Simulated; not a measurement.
**Property card for RuO₂**

RuO₂:
```xyz
6
Lattice="4.4794 0.0000 0.0000 0.0000 4.4794 0.0000 0.0000 0.0000 3.1074" Properties=species:S:1:pos:R:3 pbc="T T T"
Ru     2.2397     2.2397     1.5537
Ru     0.0000     0.0000     0.0000
O      3.6073     0.8720     1.5537
O      0.8720     3.6073     1.5537
O      1.3677     1.3677     0.0000
O      3.1117     3.1117     0.0000
```

Space group P4_2/mnm (No. 136), rutile; conventional cell a = b = 4.4794 Å, c = 3.1074 Å, α = β = γ = 90.00°.

Method: r²SCAN (plane waves, PAW). Geometry: relaxed at this level of theory. Other levels are named where they apply.

### Cell and energy

| Property | Result |
|---|---|
| Volume per atom | 10.39 Å³ |
| Density | 7.09 g/cm³ |
| Formation energy from the elements (no fitted shifts) | -1.16 eV/atom |

### Electronic structure

| Property | Result |
|---|---|
| Electronic character | metallic (no gap) |
| Density of states at the Fermi level | 0.49 states/eV per atom (mean over ±0.08 eV) |
| Gap with spin–orbit coupling | none (metallic) |

### Mechanics

| Property | Value |
|---|---|
| Bulk modulus (Birch–Murnaghan fit) | 280 GPa |
| Pressure derivative B′ | 4.6 |
| Elastic constants (relaxed ions, GPa) | C11 = 324, C12 = 269, C13 = 210, C33 = 575, C44 = 122, C66 = 239 |
| Mechanical stability | stable (all eigenvalues of C positive) |
| Hill bulk and shear moduli | 285 and 105 GPa |
| Young's modulus | 281 GPa |
| Poisson's ratio | 0.34 |
| Debye temperature from the elastic constants | 590 K |

### Phonons

| Item | Result |
|---|---|
| Highest zone-centre frequency | 708 cm^-1 |
| Zone-centre stability | no imaginary mode at Γ |

Measured values beside these (the calculation is for a static lattice, so differences also hold thermal and zero-point effects unless the basis says static lattice):

```tsv
quantity	measured	r²SCAN	basis and source
a (Å)	4.497	4.479	room temperature; as given in Zenji Hiroi, Progress in Solid State Chemistry (2015), arXiv:1503.02262
c (Å)	3.105	3.107	room temperature; as given in Zenji Hiroi, Progress in Solid State Chemistry (2015), arXiv:1503.02262
B₀ (GPa)	270	280	room temperature; as given in YANLING LI, ZHI ZENG, International Journal of Modern Physics C (2008), arXiv:0807.3251
ΔH_f (eV/atom)	-1.05	-1.16	room temperature; 298 K; as given in arXiv:1811.08952
```

The cell was relaxed with r²SCAN under the symmetry of its start. The run is not spin-polarised. As this level gives no gap, shear constants depend on the k-mesh and smearing (Fermi–Dirac, 0.1 eV here). As this level gives no gap, phonon frequencies hold no LO–TO term and depend on the k-mesh and smearing (Fermi–Dirac, 0.1 eV here). The references are the lowest solids computed at this level, not always the standard phases (solids in place of the gases). Scalar-relativistic: spin–orbit coupling is off unless named, which matters more the heavier the elements.

Potentials: the later of the program's two PAW sets.
